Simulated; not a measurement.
Chalcopyrite CuGaSe2

Level of theory: PBE0 (PAW).

Run with plane-wave cutoff 500 eV, 6×6×6 k mesh, Fermi–Dirac smearing 0.05 eV, no spin polarisation, scalar-relativistic PAW data made under PBE.

Cell: relaxed with r²SCAN: a = b = 5.6094 Å, c = 11.0948 Å, α = β = γ = 90.00°.

| Quantity | Result |
|---|---|
| band gap | 1.95 eV (on the SCF k mesh) |

Measured, for comparison: band gap 1.67 eV (temperature not stated, no zero-point or thermal correction, direct or pseudo-direct at Γ; as tabulated in Ghosh et al. (2024), arXiv:2401.16805).

Note: cell and atoms aren't relaxed at this level (largest force 0.25 eV/Å, pressure 0.7 GPa).

Spin–orbit coupling is not included.

The computed numbers hold no vibrational or temperature effects.

Computing time: around 30 core-minutes (rough).
